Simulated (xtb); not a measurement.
xtb input (GFN2-xTB):

```bash
xtb mol.xyz --gfn 2 --sp --chrg 0 --uhf 1
```
mol.xyz:
```
6

C     -0.00226556     0.74468015    -0.37592749
O      0.04576652     0.09443684     0.82068210
C      0.04828699    -0.69904179    -0.41916867
H     -0.78219807     1.46229338    -0.61082909
H     -0.84845617    -1.29597784    -0.55285518
H      0.98839347    -1.19564042    -0.63119565
```

Output:

```
-----------------------------------------------------------
     |                   =====================                   |
     |                           x T B                           |
     |                   =====================                   |
     |                         S. Grimme                         |
     |          Mulliken Center for Theoretical Chemistry        |
     |                    University of Bonn                     |
      -----------------------------------------------------------

   xtb is free software: you can redistribute it and/or modify it under
   the terms of the GNU Lesser General Public License as published by
   the Free Software Foundation, either version 3 of the License, or
   (at your option) any later version.

   xtb is distributed in the hope that it will be useful,
   but WITHOUT ANY WARRANTY; without even the implied warranty of
   MERCHANTABILITY or FITNESS FOR A PARTICULAR PURPOSE.  See the
   GNU Lesser General Public License for more details.

   Cite this work as:
   * C. Bannwarth, E. Caldeweyher, S. Ehlert, A. Hansen, P. Pracht,
     J. Seibert, S. Spicher, S. Grimme, WIREs Comput. Mol. Sci., 2020, 11,
     e01493. DOI: 10.1002/wcms.1493

   for GFN2-xTB:
   * C. Bannwarth, S. Ehlert and S. Grimme., J. Chem. Theory Comput., 2019,
     15, 1652-1671. DOI: 10.1021/acs.jctc.8b01176
   for GFN1-xTB:
   * S. Grimme, C. Bannwarth, P. Shushkov, J. Chem. Theory Comput., 2017,
     13, 1989-2009. DOI: 10.1021/acs.jctc.7b00118
   for GFN0-xTB:
   * P. Pracht, E. Caldeweyher, S. Ehlert, S. Grimme, ChemRxiv, 2019, preprint.
     DOI: 10.26434/chemrxiv.8326202.v1
   for GFN-FF:
   * S. Spicher and S. Grimme, Angew. Chem. Int. Ed., 2020, 59, 15665-15673.
     DOI: 10.1002/anie.202004239

   for ALPB and GBSA implicit solvation:
   * S. Ehlert, M. Stahn, S. Spicher, S. Grimme, J. Chem. Theory Comput.,
     2021, 17, 4250-4261. DOI: 10.1021/acs.jctc.1c00471

   for ddCOSMO and CPCM-X implicit solvation:
   * M. Stahn, S. Ehlert, S. Grimme, J. Phys. Chem. A,
     2023, XX, XXXX-XXXX. DOI: 10.1021/acs.jpca.3c04382

   for DFT-D4:
   * E. Caldeweyher, C. Bannwarth and S. Grimme, J. Chem. Phys., 2017,
     147, 034112. DOI: 10.1063/1.4993215
   * E. Caldeweyher, S. Ehlert, A. Hansen, H. Neugebauer, S. Spicher,
     C. Bannwarth and S. Grimme, J. Chem. Phys., 2019, 150, 154122.
     DOI: 10.1063/1.5090222
   * E. Caldeweyher, J.-M. Mewes, S. Ehlert and S. Grimme, Phys. Chem. Chem. Phys.
     2020, 22, 8499-8512. DOI: 10.1039/D0CP00502A

   for sTDA-xTB:
   * S. Grimme and C. Bannwarth, J. Chem. Phys., 2016, 145, 054103.
     DOI: 10.1063/1.4959605

   in the mass-spec context:
   * V. Asgeirsson, C. Bauer and S. Grimme, Chem. Sci., 2017, 8, 4879.
[...]
        12                          0.1064276               2.8960
        13                          0.1567778               4.2661
        14                          0.2536324               6.9017
        15                          0.3961212              10.7790
      -------------------------------------------------------------
                  HL-Gap            0.2250691 Eh            6.1244 eV
             Fermi-level           -0.3103228 Eh           -8.4443 eV

 SCC (total)                   0 d,  0 h,  0 min,  0.004 sec
 SCC setup                      ...        0 min,  0.000 sec (  2.258%)
 Dispersion                     ...        0 min,  0.000 sec (  0.840%)
 classical contributions        ...        0 min,  0.000 sec (  0.484%)
 integral evaluation            ...        0 min,  0.001 sec ( 14.236%)
 iterations                     ...        0 min,  0.002 sec ( 52.741%)
 molecular gradient             ...        0 min,  0.001 sec ( 25.681%)
 printout                       ...        0 min,  0.000 sec (  3.401%)

         :::::::::::::::::::::::::::::::::::::::::::::::::::::
         ::                     SUMMARY                     ::
         :::::::::::::::::::::::::::::::::::::::::::::::::::::
         :: total energy              -9.744686917684 Eh    ::
         :: gradient norm              0.034255009193 Eh/a0 ::
         :: HOMO-LUMO gap              6.124441859452 eV    ::
         ::.................................................::
         :: SCC energy                -9.835290085249 Eh    ::
         :: -> isotropic ES            0.014099794603 Eh    ::
         :: -> anisotropic ES         -0.000465197181 Eh    ::
         :: -> anisotropic XC          0.002660210993 Eh    ::
         :: -> dispersion             -0.001654950239 Eh    ::
         :: repulsion energy           0.090603167565 Eh    ::
         :: add. restraining           0.000000000000 Eh    ::
         :: total charge              -0.000000000000 e     ::
         :::::::::::::::::::::::::::::::::::::::::::::::::::::

           -------------------------------------------------
          |                Property Printout                |
           -------------------------------------------------

    * Orbital Energies and Occupations

         #    Occupation            Energy/Eh            Energy/eV
      -------------------------------------------------------------
         1        2.0000           -0.7300881             -19.8667
         2        2.0000           -0.6381054             -17.3637
         3        2.0000           -0.6109848             -16.6257
         4        2.0000           -0.5704050             -15.5215
         5        2.0000           -0.5445223             -14.8172
         6        2.0000           -0.5147876             -14.0081
         7        2.0000           -0.4723388             -12.8530
         8        2.0000           -0.4601660             -12.5218
         9        1.0000           -0.3353981              -9.1266 (HOMO)
        10                         -0.1103290              -3.0022 (LUMO)
        11                          0.0517308               1.4077
        12                          0.1064276               2.8960
        13                          0.1567778               4.2661
        14                          0.2536324               6.9017
        15                          0.3961212              10.7790
Note: The following floating-point exceptions are signalling: IEEE_DENORMAL
normal termination of xtb
      -------------------------------------------------------------
                  HL-Gap            0.2250691 Eh            6.1244 eV
             Fermi-level           -0.3103228 Eh           -8.4443 eV

     #   Z          covCN         q      C6AA      α(0)
     1   6 C        2.757     0.033    27.233     8.546
     2   8 O        1.694    -0.265    18.397     5.791
     3   6 C        3.671     0.058    19.847     6.386
     4   1 H        0.925     0.062     2.176     2.307
     5   1 H        0.925     0.049     2.338     2.391
     6   1 H        0.925     0.064     2.157     2.297

 Mol. C6AA /au·bohr⁶  :        337.890015
 Mol. C8AA /au·bohr⁸  :       7500.261427
 Mol. α(0) /au        :         27.717151

Wiberg/Mayer (AO) data.
largest (>0.10) Wiberg bond orders for each atom

 ---------------------------------------------------------------------------
     #   Z sym  total        # sym  WBO       # sym  WBO       # sym  WBO
 ---------------------------------------------------------------------------
     1   6 C    3.231 --     2 O    1.226     3 C    1.023     4 H    0.968
     2   8 O    2.169 --     1 C    1.226     3 C    0.901
     3   6 C    3.874 --     1 C    1.023     6 H    0.973     5 H    0.969
                             2 O    0.901
     4   1 H    0.995 --     1 C    0.968
     5   1 H    0.998 --     3 C    0.969
     6   1 H    0.996 --     3 C    0.973
 ---------------------------------------------------------------------------

Topologies differ in total number of bonds
Writing topology from bond orders to xtbtopo.mol

molecular dipole:
                 x           y           z       tot (Debye)
 q only:       -0.068      -0.168      -0.679
   full:       -0.244      -0.254      -0.593       1.754
molecular quadrupole (traceless):
                xx          xy          yy          xz          yz          zz
 q only:        0.036      -0.513       1.186       0.009       0.077      -1.223
  q+dip:        1.625      -1.354       1.680       0.229       0.057      -3.305
   full:        1.131      -1.079       1.472       0.224       0.267      -2.604

           -------------------------------------------------
          | TOTAL ENERGY               -9.744686917684 Eh   |
          | GRADIENT NORM               0.034255009193 Eh/α |
          | HOMO-LUMO GAP               6.124441859452 eV   |
           -------------------------------------------------

------------------------------------------------------------------------
------------------------------------------------------------------------
 total:
 SCF:
```
